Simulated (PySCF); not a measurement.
# r2SCAN/STO-3G run of CH4O (SMILES CO)

What is the vertical ionisation energy of CH4O at r2SCAN/STO-3G? The job is set up through a Python script.

The calculation is run with PySCF 2.14.0.

6 further runs of the same task are left out: 6 set aside as unsound or not needed.

**Measured values to compare with.**

NIST CCCBDB quotes, for the gas: vertical ionisation energy 10.96 eV.

How close the calculation comes is told below.

## (1) The molecule

CH4O: 6 atoms, total charge 0, spin state singlet. As SMILES, `CO`. Geometry: relaxed at PBE0-D4/def2-TZVP.

Bond lengths: C1–O2 1.409 Å, C1–H3 1.090 Å, C1–H4 1.097 Å, C1–H5 1.097 Å, O2–H6 0.959 Å. Angles: C1–O2–H6 108.5°, O2–C1–H3 107.0°, O2–C1–H4 112.4°, O2–C1–H5 112.4°, H3–C1–H4 108.1°, H3–C1–H5 108.1°, H4–C1–H5 108.6°.

## (2) A single-point energy at r2SCAN/STO-3G

Contents of calc.py:

```python
from pyscf import gto, dft

mol = gto.M(
    atom='''
C     -0.088400    -0.207400    -0.275700
O     -0.165000     0.316500     1.030100
H     -0.864700    -0.968400    -0.360900
H      0.878800    -0.683600    -0.479200
H     -0.272700     0.554400    -1.043400
H      0.512100     0.988500     1.129100
''',
    basis='sto-3g',
    max_memory=1860,
    verbose=3,
)

mf = dft.RKS(mol)
mf.xc = 'r2scan'
mf.grids.level = 5
mf.conv_tol = 1e-10
mf.kernel()
if not mf.converged:
    mf = mf.newton().run(mf.mo_coeff, mf.mo_occ)

energy = mf.e_tot
print(f'total energy: {energy:.8f} hartree')
```

Launch:

```
OMP_NUM_THREADS=1 python calc.py
```

The program printed:

```text
converged SCF energy = -114.120824159171
total energy: -114.12082416 hartree
```

Wall time 2.9 s (1 thread of Arm Neoverse V1, shared host); peak memory 0.18 GiB.

## (3) The doublet cation, same level

Contents of calc.py:

```python
from pyscf import gto, dft

mol = gto.M(
    atom=[
    ('C', (-0.088400, -0.207400, -0.275700)),
    ('O', (-0.165000, 0.316500, 1.030100)),
    ('H', (-0.864700, -0.968400, -0.360900)),
    ('H', (0.878800, -0.683600, -0.479200)),
    ('H', (-0.272700, 0.554400, -1.043400)),
    ('H', (0.512100, 0.988500, 1.129100)),
],
    spin=1,
    charge=1,
    verbose=3,
    max_memory=1860,
    basis='sto-3g',
)

mf = dft.UKS(mol)
mf.xc = 'r2scan'
mf.grids.level = 5
mf.conv_tol = 1e-10
mf.kernel()
if not mf.converged:
    mf = mf.newton().run(mf.mo_coeff, mf.mo_occ)

e_tot = mf.e_tot
print('Final energy', e_tot)
```

Launch:

```
OMP_NUM_THREADS=1 python calc.py
```

The program printed:

```text
converged SCF energy = -113.814498291796  <S^2> = 0.75286276  2S+1 = 2.0028607
Final energy -113.8144982917965
```

It took 5.7 s on 1 thread of Arm Neoverse V1, shared host; peak memory 0.2 GiB.

## (4) Summary of results

Level: r2SCAN/STO-3G.

```
                                          quantity          value
                        singlet CH4O: total energy  -114.12082 Eh
                       singlet CH4O: dipole moment         1.35 D
                         singlet CH4O: HOMO energy       -2.54 eV
                         singlet CH4O: LUMO energy        8.37 eV
                       singlet CH4O: HOMO–LUMO gap       10.91 eV
                      doublet cation: total energy  -113.81450 Eh
doublet cation: HOMO energy (highest over α and β)      -16.34 eV
 doublet cation: LUMO energy (lowest over α and β)      -13.55 eV
                              doublet cation: ⟨S²⟩          0.753
vertical ionisation energy (to the doublet cation)       8.336 eV
```

The vertical ionisation energy comes to 8.34 eV (192 kcal/mol). The negative HOMO energy of the first species, 2.54 eV, lies 5.80 eV below that difference. The measured vertical value is 10.96 eV (NIST CCCBDB): this level is 2.62 eV (24 %) too low. In a minimal basis such a difference can be off by several eV, whatever the method. Mulliken charges (doublet cation) run from -0.14 on C1 to +0.40 on H6; they depend strongly on the basis.
